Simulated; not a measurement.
## Computed properties of Si₂Mo

Si$_{2}$Mo:
```
Si2Mo
1.0
   -1.60081     1.60081     3.90933
    1.60081    -1.60081     3.90933
    1.60081     1.60081    -3.90933
Mo Si
1 2
Direct
  0.00000   0.00000   0.00000
  0.33527   0.33527   0.00000
  0.66473   0.66473   0.00000
```

Space group I4/mmm (No. 139), MoSi2 or CaC2 type; conventional cell a = b = 3.2016 Å, c = 7.8187 Å, α = β = γ = 90.00°.

Method: plane-wave PAW r²SCAN. Structure relaxed to zero pressure with the same functional. Other levels are named where they apply.

**Cell and energy**

```
Quantity                                                      Result
-----------------------------------------------------  -------------
Volume per atom                                             13.36 Å³
Density                                                   6.30 g/cm³
Formation energy from the elements (no fitted shifts)  -0.47 eV/atom
```

**Electronic structure**

```
Property                                                                     Value
------------------------------------  --------------------------------------------
Electronic character                                             metallic (no gap)
Density of states at the Fermi level  0.07 states/eV per atom (mean over ±0.08 eV)
Gap with spin–orbit coupling                                       none (metallic)
```

**Mechanics**

```
Quantity                             Result
----------------------------------  -------
Bulk modulus (Birch–Murnaghan fit)  217 GPa
Pressure derivative B′                  4.5
```

**Phonons**

```
Quantity                                        Value
-----------------------------  ----------------------
Highest zone-centre frequency               441 cm^-1
Zone-centre stability          no imaginary mode at Γ
```

**Charges**

```
Item                          Value
-------------  --------------------
Bader charges  Mo +0.16, Si -0.08 e
```

Measured values beside these (the calculation is for a static lattice, so differences also hold thermal and zero-point effects unless the basis says static lattice):

| quantity | measured | r²SCAN | basis and source |
|---|---|---|---|
| a (Å) | 3.205 | 3.202 | temperature not stated; as given in Orest Pavlosiuk, Przemysław Wojciech Swatek, Jian-Ping Wang et al., Physical review. B. (2022), arXiv:2202.05362 |
| c (Å) | 7.845 | 7.819 | temperature not stated; as given in Orest Pavlosiuk, Przemysław Wojciech Swatek, Jian-Ping Wang et al., Physical review. B. (2022), arXiv:2202.05362 |
| ΔH_f (eV/atom) | -0.50 | -0.47 | room temperature; 298 K; as given in Amanda Wang, Ryan Kingsbury, Matthew McDermott et al., Scientific Reports (2021), doi:10.1038/s41598-021-94550-5 |

The r²SCAN relaxation kept the symmetry of its start. The run is not spin-polarised. As this level gives no gap, phonon frequencies hold no LO–TO term and depend on the k-mesh and smearing (Fermi–Dirac, 0.1 eV here). The references are the lowest solids computed at this level, not always the standard phases. Spin–orbit coupling is left out wherever it is not named.

Potentials: the later of the program's two PAW sets.
